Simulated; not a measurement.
Zinc-blende ZnTe was calculated with r²SCAN+SOC (PAW).

Settings: plane-wave cutoff 560 eV, 10×10×10 k mesh, Fermi–Dirac smearing 0.01 eV, PAW data made under PBE.

The direct gap at Γ against volume; x = 100 ln(V/28.583 Å³). One gap is withheld.

| V (Å³/atom) | x | gap (eV) |
|---|---|---|
| 26.868 | -6.19 | 1.833 |
| 27.440 | -4.08 | 1.723 |
| 28.012 | -2.02 | 1.618 |
| 28.583 | 0.00 | 1.517 |
| 29.155 | 1.98 | 1.419 |
| 29.727 | 3.92 | 1.325 |
| 30.298 | 5.83 | ? |

Q: Fit a straight line to the rows shown, give the volume deformation potential and predict the withheld gap.

A: Means of the 6 rows: x̄ = -1.065, ȳ = 1.5725 eV. Σ(x − x̄)(y − ȳ) = -3.5926 and Σ(x − x̄)² = 71.524, so the slope is -0.0502 eV per unit of x, and dE_g/d ln V = -5.0 eV. At x = 5.83: 1.5725 + (-0.0502) × (5.83 − (-1.065)) = 1.226 eV. The run gives 1.235 eV, 0.009 eV above the line, as the curve bends the same way over all rows.

Measured, for comparison: band gap 2.43 eV (zero-point renormalisation of 40 meV (experimental, the table's column) added back, direct; as tabulated in Miglio et al. (2020), arXiv:2011.12765). Computed less measured: band gap -0.91 eV.
